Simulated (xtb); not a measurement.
xtb input (GFN1-xTB):

```bash
xtb mol.xyz --gfn 1 --sp --chrg 0 --uhf 1
```
mol.xyz:
```
6

C      0.11024116     0.06590209     0.32628565
C     -0.13743074    -0.05229680     1.54461501
C      0.03000625    -0.00054766    -1.11925553
H      0.00605369     0.99817219    -1.56053825
H      0.86832098    -0.56246323    -1.53665800
H     -0.89127470    -0.51405474    -1.41267451
```

Output:

```
           -------------------------------------------------
          |                Calculation Setup                |
           -------------------------------------------------

           -------------------------------------------------
          |                 G F N 1 - x T B                 |
           -------------------------------------------------

        Reference                      10.1021/acs.jctc.7b00118
      * Hamiltonian:
        H0-scaling (s, p, d)           1.850000    2.250000    2.000000
        zeta-weighting                 0.000000
      * Dispersion:
        s8                             2.400000
        a1                             0.630000
        a2                             5.000000
        s9                             0.000000
      * Repulsion:
        kExp                           1.500000
        rExp                           1.000000
      * Coulomb:
        alpha                          2.000000
        third order                    atomic
        anisotropic                    false
      * Halogen bond correction:
        rad-scale                      1.300000
        damping                        0.440000

          ...................................................
          :                      SETUP                      :
          :.................................................:
          :  # basis functions                  18          :
          :  # atomic orbitals                  18          :
          :  # shells                           12          :
          :  # electrons                        15          :
          :  # halogen bonds                     0          :
          :  max. iterations                   250          :
          :  Hamiltonian                  GFN1-xTB          :
          :  restarted?                      false          :
          :  GBSA solvation                  false          :
          :  PC potential                    false          :
          :  electronic temp.          300.0000000     K    :
          :  accuracy                    1.0000000          :
          :  -> integral cutoff          0.2500000E+02      :
          :  -> integral neglect         0.1000000E-07      :
          :  -> SCF convergence          0.1000000E-05 Eh   :
          :  -> wf. convergence          0.2000000E-04 e    :
          :  Broyden damping             0.4000000          :
          :  net charge                          0          :
          :  unpaired electrons                  1          :
          ...................................................

 iter      E             dE          RMSdq      gap      omega  full diag
   1     -7.9040262 -0.790403E+01  0.890E+00    5.46       0.0  T
   2     -7.9070561 -0.302988E-02  0.537E+00    5.46       1.0  T
   3     -7.9066270  0.429097E-03  0.539E-01    5.57       1.0  T
   4     -7.9075283 -0.901313E-03  0.217E-01    5.48       1.0  T
   5     -7.9076542 -0.125901E-03  0.293E-02    5.50       1.4  T
   6     -7.9076563 -0.205003E-05  0.135E-03    5.50      30.2  T
   7     -7.9076563 -0.374722E-08  0.353E-04    5.50     115.8  T
   8     -7.9076563 -0.790354E-10  0.113E-04    5.50     361.0  T
   9     -7.9076563 -0.349996E-10  0.153E-06    5.50   26691.4  T

   *** convergence criteria satisfied after 9 iterations ***

         #    Occupation            Energy/Eh            Energy/eV
      -------------------------------------------------------------
         1        2.0000           -0.6540276             -17.7970
         2        2.0000           -0.6167707             -16.7832
         3        2.0000           -0.5474982             -14.8982
         4        2.0000           -0.5454475             -14.8424
         5        2.0000           -0.5424577             -14.7610
         6        2.0000           -0.4401131             -11.9761
         7        2.0000           -0.4387698             -11.9395
         8        1.0000           -0.4147373             -11.2856 (HOMO)
         9                         -0.2127258              -5.7886 (LUMO)
        10                         -0.2036120              -5.5406
        11                         -0.1458133              -3.9678
        12                         -0.0765231              -2.0823
        13                         -0.0758950              -2.0652
       ...                                ...                  ...
        18                          0.9703145              26.4036
      -------------------------------------------------------------
                  HL-Gap            0.2020115 Eh            5.4970 eV
             Fermi-level           -0.3701908 Eh          -10.0734 eV

 SCC (total)                   0 d,  0 h,  0 min,  0.008 sec
 SCC setup                      ...        0 min,  0.000 sec (  1.052%)
 Dispersion                     ...        0 min,  0.000 sec (  2.287%)
 classical contributions        ...        0 min,  0.000 sec (  0.191%)
 integral evaluation            ...        0 min,  0.001 sec (  9.118%)
 iterations                     ...        0 min,  0.002 sec ( 18.135%)
 molecular gradient             ...        0 min,  0.006 sec ( 66.259%)
 printout                       ...        0 min,  0.000 sec (  2.704%)

         :::::::::::::::::::::::::::::::::::::::::::::::::::::
         ::                     SUMMARY                     ::
         :::::::::::::::::::::::::::::::::::::::::::::::::::::
         :: total energy              -7.759217409886 Eh    ::
         :: gradient norm              0.124928724267 Eh/a0 ::
         :: HOMO-LUMO gap              5.497011791475 eV    ::
         ::.................................................::
         :: SCC energy                -7.907656256249 Eh    ::
         :: -> electrostatic           0.001661037204 Eh    ::
         :: repulsion energy           0.149684044055 Eh    ::
         :: dispersion energy         -0.001245197693 Eh    ::
         :: halogen bond corr.         0.000000000000 Eh    ::
         :: add. restraining           0.000000000000 Eh    ::
         :: total charge               0.000000000000 e     ::
         :::::::::::::::::::::::::::::::::::::::::::::::::::::

           -------------------------------------------------
          |                Property Printout                |
           -------------------------------------------------

    * Orbital Energies and Occupations

         #    Occupation            Energy/Eh            Energy/eV
      -------------------------------------------------------------
         1        2.0000           -0.6540276             -17.7970
         2        2.0000           -0.6167707             -16.7832
         3        2.0000           -0.5474982             -14.8982
         4        2.0000           -0.5454475             -14.8424
         5        2.0000           -0.5424577             -14.7610
         6        2.0000           -0.4401131             -11.9761
         7        2.0000           -0.4387698             -11.9395
         8        1.0000           -0.4147373             -11.2856 (HOMO)
         9                         -0.2127258              -5.7886 (LUMO)
        10                         -0.2036120              -5.5406
        11                         -0.1458133              -3.9678
        12                         -0.0765231              -2.0823
        13                         -0.0758950              -2.0652
        14                          0.1547927               4.2121
        15                          0.2543684               6.9217
        16                          0.2693835               7.3303
        17                          0.4253073              11.5732
        18                          0.9703145              26.4036
Note: The following floating-point exceptions are signalling: IEEE_DENORMAL
normal termination of xtb
      -------------------------------------------------------------
                  HL-Gap            0.2020115 Eh            5.4970 eV
             Fermi-level           -0.3701908 Eh          -10.0734 eV

  Mulliken/CM5 charges         n(s)   n(p)   n(d)
     1C    -0.02474 -0.03649   1.135  2.890  0.000
     2C    -0.07346 -0.07423   1.289  2.785  0.000
     3C    -0.04732 -0.18958   0.999  3.048  0.000
     4H     0.04809  0.09969   0.952  0.000  0.000
     5H     0.04809  0.09969   0.952  0.000  0.000
     6H     0.04933  0.10092   0.951  0.000  0.000

Wiberg/Mayer (AO) data.
largest (>0.10) Wiberg bond orders for each atom

 ---------------------------------------------------------------------------
     #   Z sym  total        # sym  WBO       # sym  WBO       # sym  WBO
 ---------------------------------------------------------------------------
     1   6 C    3.957 --     2 C    2.901     3 C    1.035
     2   6 C    3.066 --     1 C    2.901
     3   6 C    3.994 --     1 C    1.035     5 H    0.963     4 H    0.963
                             6 H    0.962
     4   1 H    1.006 --     3 C    0.963
     5   1 H    1.006 --     3 C    0.963
     6   1 H    1.005 --     3 C    0.962
 ---------------------------------------------------------------------------

Topologies differ in total number of bonds
Writing topology from bond orders to xtbtopo.mol

 dipole moment from electron density (au)
     X       Y       Z
   0.0945   0.0424  -0.6424  total (Debye):    1.654

           -------------------------------------------------
          | TOTAL ENERGY               -7.759217409886 Eh   |
          | GRADIENT NORM               0.124928724267 Eh/α |
          | HOMO-LUMO GAP               5.497011791475 eV   |
           -------------------------------------------------

------------------------------------------------------------------------
------------------------------------------------------------------------
 total:
 SCF:
```
